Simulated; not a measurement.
With DFT-r²SCAN with PAW potentials, Li₂O in the anti-fluorite structure (Fm-3m) relaxes to a = 4.572 Å. O has 8 nearest neighbours from 1.98 Å (cubic); Li has 4 nearest neighbours from 1.98 Å (tetrahedral). Its formation energy from the elements is -1.97 eV/atom, with no fitted shifts.

It is gapped at this level: 5.77 eV (indirect). The valence maximum lies at Γ and the conduction minimum at X (3 equivalent valleys). The screened hybrid HSE06 puts the gap at 6.65 eV. Electrons at the band edge weigh 0.43, 0.43, 0.81 mₑ (principal values).

An equation-of-state fit gives a bulk modulus of 871 kbar. Bader charges are O -1.73, Li +0.87 e.

Measured, for comparison: gap (eV) 8.00 [temperature not stated; as given in arXiv:1807.05623] against 5.77; HSE06 6.65; a (Å) 4.573 [0 K or low temperature; as given in Alok Shukla, Michael Dolg, Peter Fulde et al., The Journal of Chemical Physics (1998), arXiv:cond-mat/9803380] against 4.572; B₀ (GPa) 89.0 [0 K or low temperature; as given in Alok Shukla, Michael Dolg, Peter Fulde et al., The Journal of Chemical Physics (1998), arXiv:cond-mat/9803380] against 87.1. The calculation is for a static lattice.

Symmetry was held in the r²SCAN relaxation. The volume moved by -21 % from the start of the relaxation. The volume fell by over 15 % from the filed cell, which may lack light atoms or belong to other conditions. The references are the lowest solids computed at this level, not always the standard phases (solids in place of the gases).

Potentials: the later of the program's two PAW sets.
